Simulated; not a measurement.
### Question
Bi₂Se₃ in space group R-3m (No. 166; Bi on 6c, Se on 3a, Se on 6c) is relaxed with plane-wave PAW PBE. What lattice parameters of the conventional cell result?

### Answer
a = 4.190 Å, c = 31.352 Å.

### Question
Give the free coordinates with the occupied sites.

### Answer
In one choice of origin and axes:

```csv
atom,site,symmetry,x,y,z
Bi,6c,3m,0.0000,0.0000,0.3955
Se,3a,-3m,0.0000,0.0000,0.0000
Se,6c,3m,0.0000,0.0000,0.2213
```

### Question
Is it a metal or does it have a gap at this level?

### Answer
A gap of 0.69 eV.

Measured, for comparison: gap (eV) 0.30 [temperature not stated; as given in Sudong Park, Byungki Ryu, Journal of the Korean Physical Society (2016), arXiv:1610.06451] against 0.69 (no spin–orbit coupling); a (Å) 4.143 [temperature not stated; as given in Xin Luo, Michael B. Sullivan, Su Ying Quek, Physical Review B (2012), arXiv:1308.1523] against 4.190; c (Å) 28.636 [temperature not stated; as given in Xin Luo, Michael B. Sullivan, Su Ying Quek, Physical Review B (2012), arXiv:1308.1523] against 31.352. The calculation is for a static lattice.

The cell was relaxed with PBE under the symmetry of its start. The volume moved by 16 % from the start of the relaxation. A crystal of weakly bound layers computed without a dispersion correction: the cell and the soft elastic constants depend strongly on that. Scalar-relativistic: spin–orbit coupling is off unless named, which matters more the heavier the elements.

Potentials: the later of the program's two PAW sets.
